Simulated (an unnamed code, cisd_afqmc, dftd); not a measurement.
System: CH$_{3}$O, charge 0, doublet. CH3O (SMILES C[O], doublet).
B3LYP-D3(BJ)/def2-TZVP minimum from the unnamed code:
```
C
O 1 1.3624
H 1 1.0992 2 113.34
H 1 1.0992 3 111.54 2 129.37
H 1 1.1083 3 106.28 4 115.42
```
Charge 0, spin multiplicity 2.

Quantity: enthalpy of formation at 298 K (by atomisation, with harmonic B3LYP-D3(BJ) thermal terms and the atoms' measured values of the G2/97 table; no spin-orbit terms), in kJ/mol. Open shells are spin-unrestricted; no spin-orbit coupling. Cores are frozen in correlated methods. Rows without X2C or -DK are non-relativistic. AFQMC is phaseless with a CISD trial state; ± is one standard error, without the phaseless bias. Outlying blocks are dropped, and bars are widened where a walk drifts. Over all cases where full CI ran beside it in this data, AFQMC minus full CI had a median of +0.1 mEh and passed +0.4 mEh in a tenth of the cases. CBS(X,Y): correlation extrapolated as X^-3, Hartree-Fock from the larger set. A bracket is a step between two methods taken in the basis named. The functionals are non-relativistic, so their misses hold any scalar relativity. '+ core + X2C': CCSD(T) terms for core correlation (cc-pwCVTZ) and scalar relativity (cc-pVTZ-DK). Where a partner has so few electrons that a lower coupled-cluster level is exact, that level stands in.

Measured: 4.1 kcal/mol, 17.2 kJ/mol (G2/97 table in ASE (Curtiss et al.)); atomic spin-orbit terms, which the calculations lack, would raise the computed values.

```
level                                                                                        program  enthalpy of formation at 298 K (kJ/mol)  error against that value
------------------------------------------------------------------------------------  --------------  ---------------------------------------  ------------------------
HF/aug-cc-pVDZ                                                                               unnamed                                    495.2                     478.0
HF/cc-pVDZ                                                                                   unnamed                                    503.9                     486.7
B3LYP-D3(BJ)/def2-TZVPD                                                              unnamed + dftd3                                      0.6                     -16.6
PBE0-D3(BJ)/def2-TZVPD                                                               unnamed + dftd3                                      5.8                     -11.4
r2SCANh-D4/def2-TZVPD                                                                unnamed + dftd4                                     11.5                      -5.7
MP2/cc-pVDZ                                                                                  unnamed                                    153.4                     136.2
MP2/cc-pVQZ                                                                                  unnamed                                     35.5                      18.3
CCSD/cc-pVDZ                                                                                 unnamed                                    166.1                     148.9
CCSD/CBS(cc-pVTZ,cc-pVQZ)                                                                    unnamed                                     45.7                      28.5
CCSD(T)/aug-cc-pVQZ                                                                          unnamed                                     34.2                      17.0
CCSD(T)/CBS(cc-pVTZ,cc-pVQZ) + core + X2C                                                    unnamed                                     18.4                       1.2
CCSDT(Q)/aug-cc-pVDZ                                                                         unnamed                                    127.2                     110.0
AFQMC/CISD/cc-pVDZ                                                                        cisd_afqmc                              152.1 ± 0.7                     134.9
CCSD(T)/CBS(aug-cc-pVTZ,aug-cc-pVQZ) + [CCSDT(Q) - CCSD(T)]/aug-cc-pVDZ + core + X2C         unnamed                                     16.2                      -1.0
```
